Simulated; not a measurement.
**AlBHS (sextet): one geometry, many settings**

Aim: run AlBHS (sextet) at one geometry under a spread of methods and options, and see what each costs and gives.

Method: the settings change from run to run; program: unnamed code, Gaussian basis.

17 further runs of the same task are left out: 5 that didn't finish, 12 set aside as unsound or not needed. Runs told in other sessions of the task aren't counted.

### 1 The geometry

The geometry is a PBE0/def2-TZVP stationary point (not a proven minimum) of the parent state, kept for this charge and spin.

4 atoms, charge 0, spin multiplicity 6.

Atoms are counted from 1 here; the program's logs count them from 0.

Bond lengths: Al1–S2 2.322 Å, Al1–B3 2.086 Å, S2–B3 1.759 Å, B3–H4 1.184 Å. Angles: S2–Al1–B3 46.7°, Al1–S2–B3 59.6°, Al1–B3–S2 73.8°, Al1–B3–H4 142.4°, S2–B3–H4 143.8°.

### 2 BCCD/cc-pVDZ

in.yaml reads:

```yaml
crystal:
  periodic: [false, false, false]
  atoms:
    - {symbol: Al, position_ang: [0.000000, 0.182013, 1.306388]}
    - {symbol: S, position_ang: [0.000000, 0.338637, -1.010374]}
    - {symbol: B, position_ang: [0.000000, -1.234666, -0.224295]}
    - {symbol: H, position_ang: [0.000000, -2.402343, -0.422520]}
basis:
  gaussian: {orbitals: cc-pVDZ}
magnetization: {spin_polarized: true, initial_magnetization: 5}
hamiltonian: {xc: {name: PBE0}}
correlation: {method: bccd, electrons: outside_noble_gas}
accuracy: high
scf: {omitted_lower_state_checks: [cluster_reference]}
```

Started as:

```sh
$ dft run in.yaml --threads 1 --pin off --events-out ev --progress --plain --max-ram 2393MiB
```

What it wrote, cut to the lines that bear on the results:

```text
Functional definition: PBE0
  name "PBE0"
  cite "Adamo & Barone, J. Chem. Phys. 110, 6158 (1999) doi:10.1063/1.478522"
  cite "Perdew, Burke & Ernzerhof, Phys. Rev. Lett. 77, 3865 (1996) doi:10.1103/PhysRevLett.77.3865"
  parent pbe
[...]
1198 factors; integrals over basis functions are off by at most 3.7e-9 eV
[...]
mean field -18109.60731015 eV, -665.5157935152 hartree, gradient 2.9e-8 eV, S^2 8.759239; 4 other end points of the search recorded, 0 dependent functions left out
11 core orbitals not correlated: weight in the atoms' cores, before any rotation towards them, 1.000 or more for the frozen orbitals, at most 0.000 for the correlated occupied ones
reference -18081.85604320 eV, -664.4959532652 hartree; 9, 4 occupied and 35, 40 virtual orbitals, 1198 factors
second order -5.61204892 eV of doubles, -0.16986381 eV of singles
cycle   1  -6.29484668 eV  change   -5.1e-1 eV  update   6.3e-2
[...]
cycle  25  -6.52404933 eV  change   2.4e-11 eV  update   1.0e-9
Total energy: -18088.38009252 eV, -664.7357076558 hartree
Checks for a lower state left out: cluster_reference
```

Wall time 12 s (1 thread of Intel Xeon at 2.60GHz, shared host); peak memory 0.28 GiB.

From the report: ⟨S²⟩ of the determinant 8.759 (pure sextet: 8.75); correlation -6.5240 eV; largest double amplitude 0.03.

### 3 CCSD on UHF/cc-pVDZ

Edit in.yaml of step 2 so:

```diff
@@ -10,5 +10,3 @@
 magnetization: {spin_polarized: true, initial_magnetization: 5}
-hamiltonian: {xc: {name: PBE0}}
-correlation: {method: bccd, electrons: outside_noble_gas}
-accuracy: high
-scf: {omitted_lower_state_checks: [cluster_reference]}
+correlation: {method: ccsd, electrons: valence}
+output: {forces: true}
```

The command is unchanged.

What it wrote, cut to the lines that bear on the results:

```text
Functional definition: HF
  name "HF"
  cite "Fock, Z. Phys. 61, 126 (1930) doi:10.1007/BF01340294"
  parent pbe
[...]
549 factors; integrals over basis functions are off by at most 1.1e-3 eV
[...]
mean field -18082.21348075 eV, -664.5090888529 hartree, gradient 2.6e-6 eV, S^2 8.773735; 8 other end points of the search recorded, 0 dependent functions left out
determinant -18082.21348075 eV, -664.5090888529 hartree, with singles and doubles -18088.47059187 eV, -664.7390334457 hartree
determinant -18081.17376099 eV, -664.4708798566 hartree, with singles and doubles -18087.51958852 eV, -664.7040847169 hartree
determinant -18080.80542846 eV, -664.4573438857 hartree, with singles and doubles -18087.14592598 eV, -664.6903528719 hartree
determinant -18079.97971118 eV, -664.4269993354 hartree, with singles and doubles -18086.40426401 eV, -664.6630972971 hartree
[...]
11 core orbitals not correlated: weight in the atoms' cores, before any rotation towards them, 1.000 or more for the frozen orbitals, at most 0.000 for the correlated occupied ones
reference -18082.21348075 eV, -664.5090888529 hartree; 9, 4 occupied and 35, 40 virtual orbitals, 549 factors
second order -5.30346245 eV of doubles, -0.00000000 eV of singles
cycle   1  -6.25726739 eV  change   -1.6e-4 eV  update   1.0e-3
[...]
cycle  10  -6.25760432 eV  change   -2.0e-7 eV  update   2.9e-7
[...]
Total energy: -18088.47108506 eV, -664.7390515700 hartree
Atom 0 at     0.000000     0.182013     1.306388 Å, force    -0.000000     1.238357     2.420343 eV/Å
Atom 1 at     0.000000     0.338637    -1.010374 Å, force    -0.000000     3.099633    -2.613134 eV/Å
Atom 2 at     0.000000    -1.234666    -0.224295 Å, force     0.000000    -4.109728     0.352616 eV/Å
Atom 3 at     0.000000    -2.402343    -0.422520 Å, force    -0.000000    -0.228262    -0.159825 eV/Å
Dipole moment:     0.000000     0.210027    -0.205839 e Å
```

It took 8 s on 1 thread of Intel Xeon at 2.60GHz, shared host.

From the report: ⟨S²⟩ of the determinant 8.774 (pure sextet: 8.75); correlation -6.2576 eV; T1 0.022; largest double amplitude 0.03.

### 4 HF (UHF)/6-31G*

Edit in.yaml of step 3 so:

```diff
@@ -8,5 +8,6 @@
 basis:
-  gaussian: {orbitals: cc-pVDZ}
+  gaussian: {orbitals: "6-31G*"}
 magnetization: {spin_polarized: true, initial_magnetization: 5}
-correlation: {method: ccsd, electrons: valence}
-output: {forces: true}
+hamiltonian: {xc: hf}
+accuracy: high
+output: {forces: true, orbitals: {seedname: orbitals}}
```

Launched as before.

What it wrote, cut to the lines that bear on the results:

```text
Functional definition: HF
  name "HF"
  cite "Fock, Z. Phys. 61, 126 (1930) doi:10.1007/BF01340294"
  parent pbe
[...]
1100 factors; integrals over basis functions are off by at most 3.6e-9 eV
[...]
mean field -18081.20909552 eV, -664.4721783767 hartree, gradient 2.3e-8 eV, S^2 8.773949; 0 other end points of the search recorded, 0 dependent functions left out
[...]
reference -18081.20909552 eV, -664.4721783767 hartree; 20, 15 occupied and 35, 40 virtual orbitals, 1100 factors
Total energy: -18081.20909552 eV, -664.4721783767 hartree
Atom 0 at     0.000000     0.182013     1.306388 Å, force    -0.000000     1.303665     2.017107 eV/Å
Atom 1 at     0.000000     0.338637    -1.010374 Å, force    -0.000000     2.756303    -2.048153 eV/Å
Atom 2 at     0.000000    -1.234666    -0.224295 Å, force    -0.000000    -4.335814     0.150016 eV/Å
Atom 3 at     0.000000    -2.402343    -0.422520 Å, force     0.000000     0.275847    -0.118970 eV/Å
Dipole moment:     0.000000     0.207446    -0.067596 e Å
```

It took 2.6 s on 1 thread of Intel Xeon at 2.60GHz, shared host.

From the report: ⟨S²⟩ of the determinant 8.774 (pure sextet: 8.75).

### 5 BCCD/cc-pVDZ

Edit in.yaml of step 4 so:

```diff
@@ -8,6 +8,6 @@
 basis:
-  gaussian: {orbitals: "6-31G*"}
-magnetization: {spin_polarized: true, initial_magnetization: 5}
-hamiltonian: {xc: hf}
+  gaussian: {orbitals: cc-pVDZ}
+magnetization: {spin_polarized: false, initial_magnetization: 5}
+hamiltonian: {xc: {name: PBE}}
+correlation: {method: bccd, electrons: valence}
 accuracy: high
-output: {forces: true, orbitals: {seedname: orbitals}}
```

Same command.

What it wrote, cut to the lines that bear on the results:

```text
Functional definition: PBE
  name "PBE"
  cite "Perdew, Burke & Ernzerhof, Phys. Rev. Lett. 77, 3865 (1996) doi:10.1103/PhysRevLett.77.3865"
  parent pbe
[...]
1198 factors; integrals over basis functions are off by at most 3.7e-9 eV
[...]
mean field -18107.70189647 eV, -665.4457708543 hartree, gradient 2.5e-8 eV, S^2 8.750000; 15 other end points of the search recorded, 0 dependent functions left out
[...]
11 core orbitals not correlated: weight in the atoms' cores, before any rotation towards them, 1.000 or more for the frozen orbitals, at most 0.000 for the correlated occupied ones
reference -18081.42133529 eV, -664.4799780445 hartree; 9, 4 occupied and 35, 40 virtual orbitals, 1198 factors
second order -5.77953394 eV of doubles, -0.38223545 eV of singles
cycle   1  -6.66407279 eV  change   -5.0e-1 eV  update   6.3e-2
[...]
cycle  26  -6.87818460 eV  change  -6.6e-10 eV  update  6.7e-10
Total energy: -18088.29951990 eV, -664.7327466664 hartree
```

Run time: 25 s. Hardware: 1 thread of Intel Xeon at 2.60GHz, shared host; peak memory 0.28 GiB.

From the report: correlation -6.8782 eV; largest double amplitude 0.03.

### 6 BCCD(T)/6-31G*

Edit in.yaml of step 5 so:

```diff
@@ -8,6 +8,8 @@
 basis:
-  gaussian: {orbitals: cc-pVDZ}
+  gaussian: {orbitals: "6-31G*"}
 magnetization: {spin_polarized: false, initial_magnetization: 5}
-hamiltonian: {xc: {name: PBE}}
-correlation: {method: bccd, electrons: valence}
+hamiltonian: {xc: {name: PBE0}}
+correlation: {method: bccd_t, electrons: outside_noble_gas}
 accuracy: high
+scf: {lower_state_search: full}
+output: {forces: true}
```

Same command.

What it wrote, cut to the lines that bear on the results:

```text
Functional definition: PBE0
  name "PBE0"
  cite "Adamo & Barone, J. Chem. Phys. 110, 6158 (1999) doi:10.1063/1.478522"
  cite "Perdew, Burke & Ernzerhof, Phys. Rev. Lett. 77, 3865 (1996) doi:10.1103/PhysRevLett.77.3865"
  parent pbe
[...]
1100 factors; integrals over basis functions are off by at most 3.6e-9 eV
[...]
mean field -18108.50610450 eV, -665.4753249542 hartree, gradient 3.5e-8 eV, S^2 8.750000; 10 other end points of the search recorded, 0 dependent functions left out
[...]
11 core orbitals not correlated: weight in the atoms' cores, before any rotation towards them, 1.000 or more for the frozen orbitals, at most 0.000 for the correlated occupied ones
reference -18080.64672853 eV, -664.4515117710 hartree; 9, 4 occupied and 35, 40 virtual orbitals, 1100 factors
second order -5.33538660 eV of doubles, -0.28150863 eV of singles
cycle   1  -6.09675776 eV  change   -4.8e-1 eV  update   6.3e-2
[...]
cycle  25  -6.31356303 eV  change   3.5e-10 eV  update   1.1e-9
perturbative correction -0.20667680 eV, -0.0075952324 hartree
[...]
Total energy: -18087.16696837 eV, -664.6911261654 hartree
Atom 0 at     0.000000     0.182013     1.306388 Å, force    -0.000000     1.098587     1.952431 eV/Å
Atom 1 at     0.000000     0.338637    -1.010374 Å, force     0.000000     2.577304    -2.053761 eV/Å
Atom 2 at     0.000000    -1.234666    -0.224295 Å, force    -0.000000    -3.674059     0.205134 eV/Å
Atom 3 at     0.000000    -2.402343    -0.422520 Å, force     0.000000    -0.001832    -0.103803 eV/Å
Dipole moment:    -0.000000     0.206270    -0.215368 e Å
```

Wall time 45 s (1 thread of Intel Xeon at 2.60GHz, shared host); peak memory 0.45 GiB.

From the report: correlation -6.5202 eV; largest double amplitude 0.03.

### 7 The runs in one table

Where basis and cores are those of an earlier UCCSDT(Q)/cc-pVDZ run (-18088.7217 eV), and the records show the same count of frozen orbitals and kind of state, the miss against it is given; a blank cell means that this couldn't be shown.

| level | correlated | functions | energy (eV) | from UCCSDT(Q) (meV) | time |
| --- | --- | --- | --- | --- | --- |
| BCCD/cc-pVDZ (on PBE0 orbitals) | outside noble gas | 55 | -18088.3801 | 341.6 | 12 s |
| CCSD on UHF/cc-pVDZ | valence | 55 | -18088.4711 | 250.6 | 8 s |
| HF (UHF)/6-31G* |  | 55 | -18081.2091 |  | 2.6 s |
| BCCD/cc-pVDZ (on PBE orbitals) | valence | 55 | -18088.2995 | 422.2 | 25 s |
| BCCD(T)/6-31G* (on PBE0 orbitals) | outside noble gas | 55 | -18087.1670 |  | 45 s |

### 8 Summary of results

```
quantity                                    value
    runs                                        5
quickest                   HF (UHF)/6-31G*, 2.6 s
 slowest  BCCD(T)/6-31G* (on PBE0 orbitals), 45 s
```

Total energies in different bases, with other cores or another treatment of relativity can't be set against each other. BCCD(T)/6-31G* (on PBE0 orbitals) took 17 times as long as HF (UHF)/6-31G*; the jobs differ in more than the method. Among the correlated runs with a miss given, it spans +251 to +422 meV. Cores frozen from Kohn-Sham orbitals shift the total energy.
